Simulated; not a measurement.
## Ir: computed property card

Ir:
```yaml
crystal:
  lattice:
    - [0.00000, 1.91503, 1.91503]
    - [1.91503, 0.00000, 1.91503]
    - [1.91503, 1.91503, 0.00000]
  atoms:
    - { symbol: Ir, position: [0.00000, 0.00000, 0.00000] }
```

Space group Fm-3m (No. 225), fcc (Cu type); conventional cell a = b = c = 3.8301 Å, α = β = γ = 90.00°.

Method: plane-wave PAW PBEsol. Geometry: relaxed at this level of theory. Other levels are named where they apply.

### Cell and energy

```
Property               Value
---------------  -----------
Volume per atom     14.05 Å³
Density          22.72 g/cm³
```

### Electronic structure

```
Item                                                                         Value
------------------------------------  --------------------------------------------
Electronic character                                             metallic (no gap)
Density of states at the Fermi level  0.88 states/eV per atom (mean over ±0.08 eV)
Gap with spin–orbit coupling                                       none (metallic)
```

### Mechanics

```
Property                                                                       Value
--------------------------------------------  --------------------------------------
Bulk modulus (Birch–Murnaghan fit)                                           387 GPa
Pressure derivative B′                                                           5.0
Elastic constants (relaxed ions, GPa)                C11 = 647, C12 = 257, C44 = 284
Mechanical stability                          stable (all eigenvalues of C positive)
Hill bulk and shear moduli                                           387 and 244 GPa
Young's modulus                                                              605 GPa
Poisson's ratio                                                                 0.24
Debye temperature from the elastic constants                                   448 K
```

Measured values beside these (the calculation is for a static lattice, so differences also hold thermal and zero-point effects unless the basis says static lattice):

```tsv
quantity	measured	PBEsol	basis and source
a (Å)	3.831	3.830	static lattice; 0 K; static lattice: zero-point anharmonic expansion removed; as given in Daniel Mejia-Rodriguez, S. B. Trickey, Physical review. B. (2018), arXiv:1807.09216
B₀ (GPa)	365	387	static lattice; 0 K; corrected for temperature and zero-point phonon effects; as given in H. Levämäki, M. P. J. Punkkinen, K. Kokko et al., Physical Review B (2014), arXiv:1402.3671
C11 (GPa)	590	647	temperature not stated; as given in Michael J. Mehl, Dimitrios A. Papaconstantopoulos, Physical review. B, Condensed matter (1996), arXiv:mtrl-th/9602003
C12 (GPa)	249	257	temperature not stated; as given in Michael J. Mehl, Dimitrios A. Papaconstantopoulos, Physical review. B, Condensed matter (1996), arXiv:mtrl-th/9602003
C44 (GPa)	262	284	temperature not stated; as given in Michael J. Mehl, Dimitrios A. Papaconstantopoulos, Physical review. B, Condensed matter (1996), arXiv:mtrl-th/9602003
```

The PBEsol relaxation kept the symmetry of its start. The run is not spin-polarised. As this level gives no gap, shear constants depend on the k-mesh and smearing (Fermi–Dirac, 0.1 eV here). Spin–orbit coupling is left out wherever it is not named.

Potentials: the earlier of the program's two PAW sets. The files were generated under PBE; for other functionals the program regenerates the frozen cores, and for LDA and PBEsol the local potential too.
